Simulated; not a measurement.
According to PBEsol in a plane-wave PAW code, LaAlO₃ in the trigonal phase (R-3c; La on 6a, Al on 6b, O on 18e) relaxes to a = 5.353 Å, c = 13.049 Å. Al has 6 nearest neighbours from 1.90 Å (octahedral). Its formation energy from the elements is -3.36 eV/atom, with no fitted shifts.

It is gapped at this level: 3.94 eV (smallest direct gap 3.97 eV). The valence maximum lies at F and the conduction minimum at Γ. HSE06 on the same cell gives 5.51 eV. Gap from PBEsol with spin–orbit coupling: 3.93 eV. The hole mass is 1.0, 1.3, 6.9 mₑ (principal values).

An equation-of-state fit gives a bulk modulus of 195 GPa. Perturbation theory gives ε∞ = 4.81 (xx = yy), 4.73 (zz). Letting the ions move raises it to ε0 = 25.5 (xx = yy), 30.4 (zz). Born charges are La +4.42, Al +2.94, O -2.45 e. Without the LO–TO term the highest mode at Γ lies at 752 cm^-1.

Measured, for comparison: a (Å) 5.360 [0 K or low temperature; 4 K; as given in arXiv:2109.13345] against 5.353; c (Å) 13.086 [0 K or low temperature; 4 K; as given in arXiv:2109.13345] against 13.049; ε∞ 4.00 [temperature not stated; as given in Jiangang He, Cesare Franchini, Journal of Physics Condensed Matter (2017), arXiv:1706.08159] against 4.78. The calculation is for a static lattice.

Symmetry was held in the PBEsol relaxation. The references are the lowest solids computed at this level, not always the standard phases (solids in place of the gases). Scalar-relativistic: spin–orbit coupling is off unless named, which matters more the heavier the elements.

Potentials: the later of the program's two PAW sets.
